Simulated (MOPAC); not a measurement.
**RM1 run of C3H5Cl (2-chloropropene)**

What is the adiabatic ionisation energy of C3H5Cl (2-chloropropene) at RM1? 

Program for the calculation: MOPAC 23.2.5.

14 further runs of the same task are left out: 14 set aside as unsound or not needed.

**Experimental background.**

From CRC Handbook of Chemistry and Physics, for the gas at 298.15 K: heat of formation -5 kcal/mol.

How close the calculation comes is told below.

## 1. The system as given

C3H5Cl has 9 atoms, charge 0, and is taken as a singlet. As SMILES, `C=C(C)Cl`. All atoms were displaced at random from a relaxed shape. The run starts from this shape.

Bond lengths: C1–C2 1.319 Å, C2–C3 1.504 Å, C2–Cl4 1.725 Å, C1–H5 1.094 Å, C1–H6 1.082 Å, C3–H7 1.094 Å, C3–H8 1.084 Å, C3–H9 1.105 Å. Some angles: C1–C2–C3 125.8°, C1–C2–Cl4 120.7°, C3–C2–Cl4 113.4°, C2–C1–H5 120.6°, C2–C1–H6 120.8°, C2–C3–H7 109.6°, C2–C3–H8 110.9°, C2–C3–H9 110.2°, H5–C1–H6 118.6°, H7–C3–H8 108.4°.

## 2. A structure relaxation at RM1

The input, calc.mop:

```
CYCLES=300 GRADIENTS EF PRECISE DISP GNORM=0.01 RM1 AUX(PRECISION=9) THREADS=1
C3H5Cl optimise

C     -0.223088     1.302670    -0.473889
C     -0.199605    -0.015931    -0.435581
C      0.324724    -0.854294     0.697344
Cl    -0.776064    -0.947455    -1.768366
H     -0.638018     1.826803    -1.339676
H      0.148989     1.887563     0.356836
H     -0.470158    -1.507589     1.068576
H      1.150483    -1.474342     0.368784
H      0.678692    -0.206322     1.519649
```

On the command line:

```
mopac calc.mop
```

calc.out:

```text
MOPAC v23.2.5
RM1 CALCULATION RESULTS

 *  RM1        - The RM1 Hamiltonian to be used
 *  PRECISE    - TIGHTER CRITERIA TO BE USED
 *  EF         - USE EF ROUTINE FOR MINIMUM SEARCH
 *  THREADS=1  - MULTI-THREADING NOT USED
 *  CYCLES=    - DO A MAXIMUM OF 300 STEPS
 *  GNORM      - EXIT WHEN GRADIENT NORM DROPS BELOW 0.010
 *  AUX        - OUTPUT AUXILIARY INFORMATION
 *  GRADIENTS  - ALL GRADIENTS TO BE PRINTED
 *  DISP       - PRINT DISPERSION AND HYDROGEN BOND ENERGIES
CYCLES=300 GRADIENTS EF PRECISE DISP GNORM=0.01 RM1 AUX(PRECISION=9) THREADS=1
 C3H5Cl optimise

   ATOM   CHEMICAL          X               Y               Z
  NUMBER   SYMBOL      (ANGSTROMS)     (ANGSTROMS)     (ANGSTROMS)

     1       C         -0.22308800  *   1.30267000  *  -0.47388900  *
     2       C         -0.19960500  *  -0.01593100  *  -0.43558100  *
     3       C          0.32472400  *  -0.85429400  *   0.69734400  *
     4      Cl         -0.77606400  *  -0.94745500  *  -1.76836600  *
     5       H         -0.63801800  *   1.82680300  *  -1.33967600  *
     6       H          0.14898900  *   1.88756300  *   0.35683600  *
     7       H         -0.47015800  *  -1.50758900  *   1.06857600  *
     8       H          1.15048300  *  -1.47434200  *   0.36878400  *
     9       H          0.67869200  *  -0.20632200  *   1.51964900  *

          CARTESIAN COORDINATES

    NO.       ATOM           X           Y           Z

     1         C         -0.2231      1.3027     -0.4739
     2         C         -0.1996     -0.0159     -0.4356
     3         C          0.3247     -0.8543      0.6973
     4        Cl         -0.7761     -0.9475     -1.7684
     5         H         -0.6380      1.8268     -1.3397
     6         H          0.1490      1.8876      0.3568
     7         H         -0.4702     -1.5076      1.0686
     8         H          1.1505     -1.4743      0.3688
     9         H          0.6787     -0.2063      1.5196

           Empirical Formula: C3 H5 Cl  =     9 atoms

      MOLECULAR POINT GROUP   :   Cs

      RHF CALCULATION, NO. OF DOUBLY OCCUPIED LEVELS = 12

          Geometry optimization using EF

          DIAGONAL MATRIX USED AS START HESSIAN

 CYCLE:     1 TIME:   0.000 TIME LEFT:  2.00D  GRAD.:    47.603 HEAT: -3.129234
 CYCLE:     2 TIME:   0.008 TIME LEFT:  2.00D  GRAD.:    37.055 HEAT: -3.604488
 CYCLE:     3 TIME:   0.008 TIME LEFT:  2.00D  GRAD.:    26.509 HEAT: -3.803177
 CYCLE:     4 TIME:   0.000 TIME LEFT:  2.00D  GRAD.:    15.178 HEAT: -3.949475
 CYCLE:     5 TIME:   0.000 TIME LEFT:  2.00D  GRAD.:    19.711 HEAT: -3.988048
 CYCLE:     6 TIME:   0.000 TIME LEFT:  2.00D  GRAD.:    14.172 HEAT: -4.100371
 CYCLE:     7 TIME:   0.000 TIME LEFT:  2.00D  GRAD.:    11.535 HEAT: -4.133944
 CYCLE:     8 TIME:   0.008 TIME LEFT:  2.00D  GRAD.:     7.690 HEAT: -4.168133
 CYCLE:     9 TIME:   0.000 TIME LEFT:  2.00D  GRAD.:     7.445 HEAT: -4.174133
 CYCLE:    10 TIME:   0.000 TIME LEFT:  2.00D  GRAD.:     2.970 HEAT: -4.205374
 CYCLE:    11 TIME:   0.000 TIME LEFT:  2.00D  GRAD.:     2.854 HEAT: -4.219406
 CYCLE:    12 TIME:   0.008 TIME LEFT:  2.00D  GRAD.:     2.307 HEAT: -4.233427
 CYCLE:    13 TIME:   0.000 TIME LEFT:  2.00D  GRAD.:     1.347 HEAT: -4.244708
 CYCLE:    14 TIME:   0.000 TIME LEFT:  2.00D  GRAD.:     0.877 HEAT: -4.246773
 CYCLE:    15 TIME:   0.000 TIME LEFT:  2.00D  GRAD.:     0.907 HEAT: -4.247508
 CYCLE:    16 TIME:   0.008 TIME LEFT:  2.00D  GRAD.:     0.565 HEAT: -4.248363
 CYCLE:    17 TIME:   0.000 TIME LEFT:  2.00D  GRAD.:     0.469 HEAT: -4.248920
 CYCLE:    18 TIME:   0.000 TIME LEFT:  2.00D  GRAD.:     0.363 HEAT: -4.249405
 CYCLE:    19 TIME:   0.000 TIME LEFT:  2.00D  GRAD.:     0.269 HEAT: -4.249688
 CYCLE:    20 TIME:   0.008 TIME LEFT:  2.00D  GRAD.:     0.217 HEAT: -4.249841
 CYCLE:    21 TIME:   0.000 TIME LEFT:  2.00D  GRAD.:     0.180 HEAT: -4.249929
 CYCLE:    22 TIME:   0.000 TIME LEFT:  2.00D  GRAD.:     0.148 HEAT: -4.249998
 CYCLE:    23 TIME:   0.000 TIME LEFT:  2.00D  GRAD.:     0.135 HEAT: -4.250054
 CYCLE:    24 TIME:   0.000 TIME LEFT:  2.00D  GRAD.:     0.129 HEAT: -4.250098
 CYCLE:    25 TIME:   0.008 TIME LEFT:  2.00D  GRAD.:     0.110 HEAT: -4.250126
 CYCLE:    26 TIME:   0.000 TIME LEFT:  2.00D  GRAD.:     0.087 HEAT: -4.250143
 CYCLE:    27 TIME:   0.000 TIME LEFT:  2.00D  GRAD.:     0.068 HEAT: -4.250154
 CYCLE:    28 TIME:   0.000 TIME LEFT:  2.00D  GRAD.:     0.046 HEAT: -4.250160
 CYCLE:    29 TIME:   0.000 TIME LEFT:  2.00D  GRAD.:     0.029 HEAT: -4.250164
 CYCLE:    30 TIME:   0.008 TIME LEFT:  2.00D  GRAD.:     0.020 HEAT: -4.250165
 CYCLE:    31 TIME:   0.000 TIME LEFT:  2.00D  GRAD.:     0.020 HEAT: -4.250166
 CYCLE:    32 TIME:   0.000 TIME LEFT:  2.00D  GRAD.:     0.019 HEAT: -4.250167
 CYCLE:    33 TIME:   0.000 TIME LEFT:  2.00D  GRAD.:     0.038 HEAT: -4.250169
 CYCLE:    34 TIME:   0.000 TIME LEFT:  2.00D  GRAD.:     0.030 HEAT: -4.250170
 CYCLE:    35 TIME:   0.000 TIME LEFT:  2.00D  GRAD.:     0.031 HEAT: -4.250174
 CYCLE:    36 TIME:   0.008 TIME LEFT:  2.00D  GRAD.:     0.027 HEAT: -4.250176
 CYCLE:    37 TIME:   0.000 TIME LEFT:  2.00D  GRAD.:     0.114 HEAT: -4.250168
 CYCLE:    38 TIME:   0.000 TIME LEFT:  2.00D  GRAD.:     0.542 HEAT: -4.249605
 CYCLE:    39 TIME:   0.000 TIME LEFT:  2.00D  GRAD.:     0.082 HEAT: -4.250200
 CYCLE:    40 TIME:   0.000 TIME LEFT:  2.00D  GRAD.:     0.060 HEAT: -4.250209
 CYCLE:    41 TIME:   0.008 TIME LEFT:  2.00D  GRAD.:     0.119 HEAT: -4.250202
 CYCLE:    42 TIME:   0.000 TIME LEFT:  2.00D  GRAD.:     0.024 HEAT: -4.250226
 CYCLE:    43 TIME:   0.000 TIME LEFT:  2.00D  GRAD.:     0.036 HEAT: -4.250242
 CYCLE:    44 TIME:   0.000 TIME LEFT:  2.00D  GRAD.:     0.093 HEAT: -4.250273
 CYCLE:    45 TIME:   0.008 TIME LEFT:  2.00D  GRAD.:     0.064 HEAT: -4.250280
 CYCLE:    46 TIME:   0.000 TIME LEFT:  2.00D  GRAD.:     0.021 HEAT: -4.250284
 CYCLE:    47 TIME:   0.000 TIME LEFT:  2.00D  GRAD.:     0.015 HEAT: -4.250285
 CYCLE:    48 TIME:   0.000 TIME LEFT:  2.00D  GRAD.:     0.023 HEAT: -4.250285
 CYCLE:    49 TIME:   0.000 TIME LEFT:  2.00D  GRAD.:     0.007 HEAT: -4.250285

     GRADIENT =  0.00736 IS LESS THAN CUTOFF =  0.01000

 -------------------------------------------------------------------------------
 CYCLES=300 GRADIENTS EF PRECISE DISP GNORM=0.01 RM1 AUX(PRECISION=9) THREADS=1
 C3H5Cl optimise

     GEOMETRY OPTIMISED USING EIGENVECTOR FOLLOWING (EF).
     SCF FIELD WAS ACHIEVED

                              RM1 CALCULATION

          FINAL HEAT OF FORMATION =         -4.25029 KCAL/MOL =     -17.78319 KJ/MOL

          TOTAL ENERGY            =     -19159.74560 KCAL/MOL = ELECTRONIC ENERGY + CORE-CORE REPULSION
          ENERGY OF ATOMS         =      19155.49531 KCAL/MOL
                              SUM =         -4.25029 KCAL/MOL
          DISPERSION ENERGY       =          0.00000 KCAL/MOL
                              SUM =         -4.25029 KCAL/MOL = FINAL HEAT OF FORMATION

          TOTAL ENERGY            =       -830.84521 EV
          ELECTRONIC ENERGY       =      -2293.77454 EV
          CORE-CORE REPULSION     =       1462.92933 EV
          COSMO AREA              =        110.53 SQUARE ANGSTROMS
          COSMO VOLUME            =         96.60 CUBIC ANGSTROMS

          GRADIENT NORM           =          0.00736          =       0.00245 PER ATOM
          IONIZATION POTENTIAL    =          9.972306 EV
          HOMO LUMO ENERGIES (EV) =         -9.972  0.832
          NO. OF FILLED LEVELS    =         12
          MOLECULAR WEIGHT        =         76.5255         POINT GROUP:  Cs

          MOLECULAR DIMENSIONS (Angstroms)

            Atom       Atom       Distance
            H     8    H     5     4.14620
            H     6   Cl     4     3.51017
            H     5    H     7     1.72400

          SCF CALCULATIONS        =         54

          WALL-CLOCK TIME         =      0.102 SECONDS
          COMPUTATION TIME        =      0.099 SECONDS

       FINAL  POINT  AND  DERIVATIVES

   PARAMETER     ATOM    TYPE            VALUE        GRADIENT
      1          1  C    CARTESIAN X    -0.232225      0.001824  KCAL/ANGSTROM
      2          1  C    CARTESIAN Y     1.307082     -0.000630  KCAL/ANGSTROM
      3          1  C    CARTESIAN Z    -0.483358     -0.000039  KCAL/ANGSTROM
      4          2  C    CARTESIAN X    -0.182464      0.004637  KCAL/ANGSTROM
      5          2  C    CARTESIAN Y    -0.010869      0.000213  KCAL/ANGSTROM
      6          2  C    CARTESIAN Z    -0.410174     -0.001481  KCAL/ANGSTROM
      7          3  C    CARTESIAN X     0.318249     -0.000764  KCAL/ANGSTROM
      8          3  C    CARTESIAN Y    -0.856060     -0.000152  KCAL/ANGSTROM
      9          3  C    CARTESIAN Z     0.687228      0.000236  KCAL/ANGSTROM
     10          4 Cl    CARTESIAN X    -0.775168     -0.001935  KCAL/ANGSTROM
     11          4 Cl    CARTESIAN Y    -0.949997     -0.001182  KCAL/ANGSTROM
     12          4 Cl    CARTESIAN Z    -1.765283      0.001002  KCAL/ANGSTROM
     13          5  H    CARTESIAN X    -0.622435     -0.001348  KCAL/ANGSTROM
     14          5  H    CARTESIAN Y     1.844643      0.000854  KCAL/ANGSTROM
     15          5  H    CARTESIAN Z    -1.341938      0.000321  KCAL/ANGSTROM
     16          6  H    CARTESIAN X     0.115225     -0.001368  KCAL/ANGSTROM
     17          6  H    CARTESIAN Y     1.957125     -0.000306  KCAL/ANGSTROM
     18          6  H    CARTESIAN Z     0.314017      0.000418  KCAL/ANGSTROM
     19          7  H    CARTESIAN X    -0.469463     -0.001889  KCAL/ANGSTROM
     20          7  H    CARTESIAN Y    -1.521502     -0.000841  KCAL/ANGSTROM
     21          7  H    CARTESIAN Z     1.073653     -0.001658  KCAL/ANGSTROM
     22          8  H    CARTESIAN X     1.145638      0.001594  KCAL/ANGSTROM
     23          8  H    CARTESIAN Y    -1.501058      0.002019  KCAL/ANGSTROM
     24          8  H    CARTESIAN Z     0.352523      0.000322  KCAL/ANGSTROM
     25          9  H    CARTESIAN X     0.690430     -0.000752  KCAL/ANGSTROM
     26          9  H    CARTESIAN Y    -0.264628      0.000025  KCAL/ANGSTROM
     27          9  H    CARTESIAN Z     1.537532      0.000880  KCAL/ANGSTROM

   ATOM   CHEMICAL          X               Y               Z
  NUMBER   SYMBOL      (ANGSTROMS)     (ANGSTROMS)     (ANGSTROMS)

     1       C         -0.23222482  *   1.30708246  *  -0.48335827  *
     2       C         -0.18246383  *  -0.01086876  *  -0.41017382  *
     3       C          0.31824939  *  -0.85606007  *   0.68722792  *
     4      Cl         -0.77516827  *  -0.94999735  *  -1.76528305  *
     5       H         -0.62243493  *   1.84464334  *  -1.34193837  *
     6       H          0.11522472  *   1.95712485  *   0.31401713  *
     7       H         -0.46946286  *  -1.52150159  *   1.07365303  *
     8       H          1.14563783  *  -1.50105804  *   0.35252302  *
     9       H          0.69043001  *  -0.26462801  *   1.53753219  *

                             CARTESIAN COORDINATES

   1    C       -0.232224816     1.307082457    -0.483358270
   2    C       -0.182463828    -0.010868760    -0.410173818
   3    C        0.318249386    -0.856060073     0.687227915
   4   Cl       -0.775168272    -0.949997350    -1.765283045
   5    H       -0.622434928     1.844643336    -1.341938369
   6    H        0.115224719     1.957124851     0.314017135
   7    H       -0.469462861    -1.521501595     1.073653031
   8    H        1.145637830    -1.501058039     0.352523017
   9    H        0.690430014    -0.264628013     1.537532195

           Empirical Formula: C3 H5 Cl  =     9 atoms

      MOLECULAR POINT GROUP   :   Cs

                  EIGENVALUES
 -40.45452 -33.69239 -27.69658 -20.53610 -16.57229 -15.41335 -14.62482 -13.12450
 -12.66710 -12.15719 -11.28906  -9.97231   0.83180   0.88978   3.82297   4.14295
   4.30751   4.76324   4.90171   5.09717   5.58775

              NET ATOMIC CHARGES AND DIPOLE CONTRIBUTIONS

  ATOM NO.   TYPE          CHARGE      No. of ELECS.   s-Pop       p-Pop
    1          C          -0.214607        4.2146     1.18699     3.02762
    2          C           0.056235        3.9438     1.18146     2.76231
    3          C          -0.169614        4.1696     1.14602     3.02359
    4         Cl          -0.164127        7.1641     1.99282     5.17130
    5          H           0.122005        0.8780     0.87800
    6          H           0.113557        0.8864     0.88644
    7          H           0.089431        0.9106     0.91057
    8          H           0.089435        0.9106     0.91056
    9          H           0.077685        0.9223     0.92232
 DIPOLE           X         Y         Z       TOTAL
 POINT-CHG.     0.788     0.847     1.790     2.132
 HYBRID        -0.091    -0.103    -0.207     0.249
 SUM            0.697     0.745     1.583     1.883

          ATOMIC ORBITAL ELECTRON POPULATIONS

     Atom    s        px        py        pz
    1  C   1.18699   1.03056   0.94962   1.04744
    2  C   1.18146   0.98975   0.91161   0.86094
    3  C   1.14602   1.03928   1.01173   0.97258
    4 Cl   1.99282   1.88377   1.76605   1.52148
    5  H   0.87800
    6  H   0.88644
    7  H   0.91057
    8  H   0.91056
    9  H   0.92232

 *                    *
 * JOB ENDED NORMALLY *
 *                    *

 TOTAL JOB TIME:             0.10 SECONDS

 == MOPAC DONE ==
```

Wall time 0.12 s (1 thread of Arm Neoverse N1, shared host).

Step by step:

```
step  energy from the first frame kept (eV)  largest force (eV/Å)
   0                                 0.0000                1.3851
   2                                -0.0292                0.7908
   4                                -0.0372                0.6286
   6                                -0.0436                0.2953
   8                                -0.0453                0.1850
  10                                -0.0473                0.0677
  12                                -0.0484                0.0284
  14                                -0.0485                0.0225
  16                                -0.0486                0.0122
  18                                -0.0486                0.0056
  20                                -0.0486                0.0042
  22                                -0.0486                0.0032
  24                                -0.0486                0.0030
  26                                -0.0486                0.0019
  28                                -0.0486                0.0006
  30                                -0.0486                0.0004
  32                                -0.0486                0.0010
  34                                -0.0486                0.0010
  36                                -0.0486                0.0030
  38                                -0.0486                0.0021
  40                                -0.0486                0.0035
  42                                -0.0486                0.0010
  44                                -0.0486                0.0017
  46                                -0.0486                0.0004
  48                                -0.0486                0.0002
```

After the run. Bond lengths: C1–C2 1.321 Å, C2–C3 1.473 Å, C2–Cl4 1.752 Å, C1–H5 1.086 Å, C1–H6 1.086 Å, C3–H7 1.101 Å, C3–H8 1.101 Å, C3–H9 1.101 Å. Some angles: C1–C2–C3 128.8°, C1–C2–Cl4 118.6°, C3–C2–Cl4 112.6°, C2–C1–H5 123.5°, C2–C1–H6 123.0°, C2–C3–H7 111.4°, C2–C3–H8 111.4°, C2–C3–H9 112.5°, H5–C1–H6 113.5°, H7–C3–H8 106.9°.

(Part 1 of 2 ends here.)
